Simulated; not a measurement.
# C₄H₉Cl: a spread of methods and bases

How do the results and run time of C₄H₉Cl respond when the settings are drawn wide?

Method: the settings change from run to run; program: unnamed code, Gaussian basis.

## Step 1: The relaxed structure

The structure was relaxed beforehand with PBE0-D4 in a triple-zeta def2 set.

SMILES `CCCCCl`, 14 atoms, charge 0, spin multiplicity 1.

Atoms are counted from 1 here; the program's logs count them from 0.

Bond lengths: C1–C2 1.518 Å, C1–H6 1.094 Å, C1–H7 1.094 Å, C1–H8 1.092 Å, C2–C3 1.519 Å, C2–H9 1.094 Å, C2–H10 1.096 Å, C3–C4 1.510 Å, C3–H11 1.095 Å, C3–H12 1.098 Å, C4–Cl5 1.790 Å, C4–H13 1.091 Å, C4–H14 1.089 Å. Angles: C2–C1–H6 111.4°, C2–C1–H7 111.1°, C2–C1–H8 111.4°, H6–C1–H7 107.5°, H6–C1–H8 107.7°, H7–C1–H8 107.6°, C1–C2–C3 112.5°, C1–C2–H9 109.9°, C1–C2–H10 109.8°, C3–C2–H9 109.1°, C3–C2–H10 109.1°, H9–C2–H10 106.3°, C2–C3–C4 114.4°, C2–C3–H11 110.1°, C2–C3–H12 109.5°, C4–C3–H11 109.2°, C4–C3–H12 107.0°, H11–C3–H12 106.5° and more.

## Step 2: BLYP/aug-pcseg-2

Options: charge +1, multiplicity 2, atoms shaken by 0.08 Å.

Contents of in.yaml:

```yaml
crystal:
  periodic: [false, false, false]
  atoms:
    - {symbol: C, position_ang: [-1.554716, 0.790096, 1.024263]}
    - {symbol: C, position_ang: [-0.702760, 0.513543, -0.171775]}
    - {symbol: C, position_ang: [0.524359, -0.508865, 0.211838]}
    - {symbol: C, position_ang: [1.468772, -0.791188, -0.979941]}
    - {symbol: Cl, position_ang: [2.238356, 0.727941, -1.724597]}
    - {symbol: H, position_ang: [-1.872651, -0.139383, 1.444857]}
    - {symbol: H, position_ang: [-0.942778, 1.326463, 1.804967]}
    - {symbol: H, position_ang: [-2.402841, 1.330538, 0.603914]}
    - {symbol: H, position_ang: [-0.280122, 1.264751, -0.576763]}
    - {symbol: H, position_ang: [-1.317390, -0.028239, -1.006643]}
    - {symbol: H, position_ang: [1.311012, 0.085189, 0.920094]}
    - {symbol: H, position_ang: [0.249952, -1.419290, 0.710926]}
    - {symbol: H, position_ang: [0.980121, -1.152504, -1.860341]}
    - {symbol: H, position_ang: [2.176716, -1.606168, -0.491478]}
basis:
  gaussian: {orbitals: aug-pcseg-2}
total_charge: 1
magnetization: {spin_polarized: true, initial_magnetization: 1}
hamiltonian: {xc: {name: BLYP}}
output: {forces: true}
```

Launch:

```sh
> dft run in.yaml --threads 4 --pin off --events-out ev --progress --plain --max-ram 10444MiB
```

Log, cut to the lines that bear on the results:

```text
Functional definition: BLYP
  name "BLYP"
  cite "Becke, Phys. Rev. A 38, 3098 (1988) doi:10.1103/PhysRevA.38.3098"
  cite "Lee, Yang & Parr, Phys. Rev. B 37, 785 (1988) doi:10.1103/PhysRevB.37.785"
[...]
1688 factors; their error is unknown
[...]
mean field -16806.52609334 eV, -617.6284420578 hartree, gradient 6.1e-6 eV, S^2 0.751403; 8 other end points of the search recorded, 0 dependent functions left out
[...]
reference -16806.52652776 eV, -617.6284580222 hartree; 25, 24 occupied and 416, 417 virtual orbitals, 1688 factors
Total energy: -16806.52652776 eV, -617.6284580222 hartree
Atom 0 at    -1.554716     0.790096     1.024263 Å, force     2.199793     0.271947     0.706114 eV/Å
Atom 1 at    -0.702760     0.513543    -0.171775 Å, force    -3.552511    -6.879456     0.607760 eV/Å
Atom 2 at     0.524359    -0.508865     0.211838 Å, force     3.257123     2.625486     1.167854 eV/Å
Atom 3 at     1.468772    -0.791188    -0.979941 Å, force    -0.516065     0.074117     0.296262 eV/Å
Atom 4 at     2.238356     0.727941    -1.724597 Å, force     0.140510    -1.016138     0.857171 eV/Å
Atom 5 at    -1.872651    -0.139383     1.444857 Å, force    -0.908715    -0.649508     0.566684 eV/Å
Atom 6 at    -0.942778     1.326463     1.804967 Å, force    -0.936806    -0.090474    -0.618516 eV/Å
Atom 7 at    -2.402841     1.330538     0.603914 Å, force    -0.666763     0.387416     0.213561 eV/Å
Atom 8 at    -0.280122     1.264751    -0.576763 Å, force     3.310306     5.562116    -2.808397 eV/Å
Atom 9 at    -1.317390    -0.028239    -1.006643 Å, force     0.894963     0.743135     1.270028 eV/Å
Atom 10 at     1.311012     0.085189     0.920094 Å, force    -2.201474    -1.036848    -0.776999 eV/Å
Atom 11 at     0.249952    -1.419290     0.710926 Å, force    -0.452841    -0.527879     0.164139 eV/Å
Atom 12 at     0.980121    -1.152504    -1.860341 Å, force    -0.128805    -0.920319    -0.588321 eV/Å
Atom 13 at     2.176716    -1.606168    -0.491478 Å, force    -0.438714     1.456404    -1.057342 eV/Å
Dipole moment:    -0.202543    -0.363350     0.206981 e Å
```

Run time: 21 s. Hardware: 4 threads of Intel Xeon 6975P-C, shared host; peak memory 1.6 GiB.

Largest force 7.766 eV/Å, ⟨S²⟩ 0.751.

## Step 3: SPW92/def2-mTZVPP

This run has coordinates scaled by 0.96, the search for lower states set to off.

Contents of in.yaml:

```yaml
crystal:
  periodic: [false, false, false]
  atoms:
    - {symbol: C, position_ang: [-1.463453, 0.729095, 0.933212]}
    - {symbol: C, position_ang: [-0.594341, 0.392185, -0.187361]}
    - {symbol: C, position_ang: [0.531078, -0.444918, 0.211255]}
    - {symbol: C, position_ang: [1.414813, -0.817485, -0.876329]}
    - {symbol: Cl, position_ang: [2.230300, 0.539055, -1.545626]}
    - {symbol: H, position_ang: [-1.862249, -0.133121, 1.380592]}
    - {symbol: H, position_ang: [-0.937222, 1.255005, 1.673874]}
    - {symbol: H, position_ang: [-2.266381, 1.329694, 0.627358]}
    - {symbol: H, position_ang: [-0.228772, 1.270162, -0.632319]}
    - {symbol: H, position_ang: [-1.147880, -0.106711, -0.930702]}
    - {symbol: H, position_ang: [1.090099, 0.035094, 0.961030]}
    - {symbol: H, position_ang: [0.170500, -1.340168, 0.634759]}
    - {symbol: H, position_ang: [0.888602, -1.261046, -1.665403]}
    - {symbol: H, position_ang: [2.162427, -1.474871, -0.556694]}
basis:
  gaussian: {orbitals: def2-mTZVPP}
hamiltonian: {xc: {name: SPW92}}
scf: {lower_state_search: off}
output: {forces: true}
```

Same command.

Log, cut to the lines that bear on the results:

```text
Functional definition: SPW92
  name "SPW92"
  cite "Dirac, Proc. Camb. Phil. Soc. 26, 376 (1930) doi:10.1017/S0305004100016108"
  cite "Slater, Phys. Rev. 81, 385 (1951) doi:10.1103/PhysRev.81.385"
  cite "Perdew & Wang, Phys. Rev. B 45, 13244 (1992) doi:10.1103/PhysRevB.45.13244"
[...]
1520 factors; their error is unknown
[...]
mean field -16737.27826652 eV, -615.0836313598 hartree, gradient 4.3e-6 eV, S^2 0.000000; 0 other end points of the search recorded, 0 dependent functions left out
[...]
reference -16737.27830194 eV, -615.0836326616 hartree; 25, 25 occupied and 123, 123 virtual orbitals, 1520 factors
Total energy: -16737.27830194 eV, -615.0836326616 hartree
Atom 0 at    -1.463453     0.729095     0.933212 Å, force     0.158570    -0.040928    -0.342340 eV/Å
Atom 1 at    -0.594341     0.392185    -0.187361 Å, force    -0.000486    -0.158772     0.486667 eV/Å
[...]
Atom 6 at    -0.937222     1.255005     1.673874 Å, force     0.968380     1.010496     1.451410 eV/Å
Atom 7 at    -2.266381     1.329694     0.627358 Å, force    -1.573569     1.159014    -0.503086 eV/Å
Atom 8 at    -0.228772     1.270162    -0.632319 Å, force     0.719861     1.712282    -0.941204 eV/Å
Atom 9 at    -1.147880    -0.106711    -0.930702 Å, force    -1.029577    -0.918904    -1.477974 eV/Å
Atom 10 at     1.090099     0.035094     0.961030 Å, force     1.074478     0.909555     1.514609 eV/Å
Atom 11 at     0.170500    -1.340168     0.634759 Å, force    -0.696058    -1.670908     0.883428 eV/Å
Atom 12 at     0.888602    -1.261046    -1.665403 Å, force    -1.082975    -1.000300    -1.528700 eV/Å
Atom 13 at     2.162427    -1.474871    -0.556694 Å, force     1.436208    -1.421966     0.627731 eV/Å
Dipole moment:    -0.228559    -0.277862     0.182898 e Å
Checks for a lower state left out: stability, starts, cluster_reference, orbital_swaps, neighbouring_geometries, increment
```

Wall time 0.5 s (4 threads of Intel Xeon 6975P-C, shared host).

Largest force 2.124 eV/Å, dipole 1.94 D.

## Step 4: RPBE/6-31G*

Set apart from the defaults: D4 dispersion.

Contents of in.yaml:

```yaml
crystal:
  periodic: [false, false, false]
  atoms:
    - {symbol: C, position_ang: [-1.524430, 0.759474, 0.972096]}
    - {symbol: C, position_ang: [-0.619106, 0.408526, -0.195168]}
    - {symbol: C, position_ang: [0.553207, -0.463457, 0.220057]}
    - {symbol: C, position_ang: [1.473763, -0.851547, -0.912843]}
    - {symbol: Cl, position_ang: [2.323229, 0.561515, -1.610028]}
    - {symbol: H, position_ang: [-1.939843, -0.138668, 1.438117]}
    - {symbol: H, position_ang: [-0.976273, 1.307297, 1.743619]}
    - {symbol: H, position_ang: [-2.360814, 1.385098, 0.653498]}
    - {symbol: H, position_ang: [-0.238304, 1.323086, -0.658665]}
    - {symbol: H, position_ang: [-1.195709, -0.111158, -0.969481]}
    - {symbol: H, position_ang: [1.135519, 0.036556, 1.001073]}
    - {symbol: H, position_ang: [0.177604, -1.396009, 0.661207]}
    - {symbol: H, position_ang: [0.925627, -1.313590, -1.734795]}
    - {symbol: H, position_ang: [2.252528, -1.536324, -0.579889]}
basis:
  gaussian: {orbitals: "6-31G*"}
hamiltonian: {xc: {name: RPBE}, dispersion: d4}
```

The command is unchanged.

Log:

```text
Functional definition: RPBE
  name "RPBE"
  cite "Hammer, Hansen & Nørskov, Phys. Rev. B 59, 7413 (1999) doi:10.1103/PhysRevB.59.7413"
  cite "Perdew, Burke & Ernzerhof, Phys. Rev. Lett. 77, 3865 (1996) doi:10.1103/PhysRevLett.77.3865"
  parameter kappa = 0.804
  parameter beta = 0.06672455060314922
  exchange = rpbe_x(kappa = kappa, mu = beta*pi^2/3)
  correlation = pbe_c(beta = beta)
1295 factors; their error is unknown
mean field evaluation 1: about -16807.3137 eV, gradient 6.1e1 eV
mean field evaluation 2: about -16795.7425 eV, gradient 8.8e1 eV
mean field evaluation 4: about -16816.4929 eV, gradient 4.0e0 eV
mean field evaluation 8: about -16816.5343 eV, gradient 6.3e-2 eV
mean field evaluation 16: about -16816.4442 eV, gradient 1.6e-4 eV
mean field -16816.44421827 eV, -617.9929264262 hartree, gradient 2.7e-5 eV, S^2 0.000000; 0 other end points of the search recorded, 0 dependent functions left out
reference -16816.44424290 eV, -617.9929273313 hartree; 25, 25 occupied and 72, 72 virtual orbitals, 1295 factors
Total energy: -16817.48943163 eV, -618.0313373088 hartree
```

Wall time 0.5 s (4 threads of Intel Xeon 6975P-C, shared host).

## Step 5: HF/pcseg-2

This run has charge +1, multiplicity 2, coordinates scaled by 1.05.

Contents of in.yaml:

```yaml
crystal:
  periodic: [false, false, false]
  atoms:
    - {symbol: C, position_ang: [-1.600651, 0.797448, 1.020701]}
    - {symbol: C, position_ang: [-0.650061, 0.428953, -0.204927]}
    - {symbol: C, position_ang: [0.580867, -0.486629, 0.231060]}
    - {symbol: C, position_ang: [1.547451, -0.894125, -0.958485]}
    - {symbol: Cl, position_ang: [2.439391, 0.589591, -1.690529]}
    - {symbol: H, position_ang: [-2.036835, -0.145601, 1.510023]}
    - {symbol: H, position_ang: [-1.025086, 1.372662, 1.830800]}
    - {symbol: H, position_ang: [-2.478854, 1.454353, 0.686173]}
    - {symbol: H, position_ang: [-0.250220, 1.389240, -0.691599]}
    - {symbol: H, position_ang: [-1.255494, -0.116716, -1.017955]}
    - {symbol: H, position_ang: [1.192295, 0.038384, 1.051127]}
    - {symbol: H, position_ang: [0.186484, -1.465809, 0.694268]}
    - {symbol: H, position_ang: [0.971908, -1.379269, -1.821535]}
    - {symbol: H, position_ang: [2.365155, -1.613140, -0.608884]}
basis:
  gaussian: {orbitals: pcseg-2}
total_charge: 1
magnetization: {spin_polarized: true, initial_magnetization: 1}
hamiltonian: {xc: {name: HF}}
```

Launched as before.

Log, cut to the lines that bear on the results:

```text
Functional definition: HF
  name "HF"
  cite "Fock, Z. Phys. 61, 126 (1930) doi:10.1007/BF01340294"
  parent pbe
[...]
1775 factors; their error is unknown
[...]
mean field -16759.19400821 eV, -615.8890200122 hartree, gradient 7.3e-6 eV, S^2 0.761851; 2 other end points of the search recorded, 0 dependent functions left out
reference -16759.19400821 eV, -615.8890200122 hartree; 25, 24 occupied and 255, 256 virtual orbitals, 1775 factors
Total energy: -16759.19400821 eV, -615.8890200122 hartree
```

Wall time 20 s (4 threads of Intel Xeon 6975P-C, shared host); peak memory 1.3 GiB.

⟨S²⟩ 0.762.

(Part 1 of 2 ends here.)
